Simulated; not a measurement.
In plane-wave PAW PBEsol, Te in the trigonal Se type structure (P3_121) relaxes to a = 4.318 Å, c = 5.957 Å.

Electronic character: no gap, with almost no states at the Fermi level (zero-gap or semimetallic).

Measured, for comparison: gap (eV) 0.33 [compiled measured gap; temperature not stated; as given in Manish Kothakonda, Aaron D. Kaplan, Eric B. Isaacs et al., ACS Materials Au (2022), arXiv:2208.02841] against 0.00 (no spin–orbit coupling); V (Å³/atom) 33.30 [static lattice; 0 K; as given in K. Lejaeghere, V. Van Speybroeck, G. Van Oost et al., Critical reviews in solid state and materials sciences (2013), arXiv:1204.2733] against 32.06. The calculation is for a static lattice.

Symmetry was held in the PBEsol relaxation. A crystal of weakly bound chains computed without a dispersion correction: the cell and the soft elastic constants depend strongly on that. Scalar-relativistic: spin–orbit coupling is off unless named, which matters more the heavier the elements.

Potentials: the earlier of the program's two PAW sets. The files were generated under PBE; for other functionals the program regenerates the frozen cores, and for LDA and PBEsol the local potential too.
